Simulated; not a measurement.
## How the band gap of chalcopyrite CdSnP2 moves with the method

The reference, 1.17 eV (measured, temperature not stated, no zero-point or thermal correction, direct or pseudo-direct at Γ; as tabulated in Ghosh et al. (2024), arXiv:2401.16805), is not set against levels without spin–orbit coupling, which matters for this solid.

```
level (code)        value (eV)  cell (Å³/atom)
------------------  ----------  --------------
PBE+SOC    (withheld)           26.17
PBE-D4           0.42           25.22
rVV10            0.05           26.48
r²SCAN-D4        0.84           25.24
```

Question: Fill in the missing entries.

Answer: 
- PBE+SOC, value (eV): 0.25 (direct)

Computed values are for a static lattice. Spin–orbit coupling is included only where a level's name says +SOC; with heavier elements it mostly lowers gaps and can invert bands.  PBE+SOC, PBE-D4, rVV10, r²SCAN-D4: the relaxation could not lower the start's symmetry, so the cell can be a saddle point above a distorted one. Each level is taken at its own relaxed cell. Cutoffs differ between the levels. The program's density-functional and Hartree–Fock values are scalar-relativistic unless marked +SOC, with PAW data made under PBE.
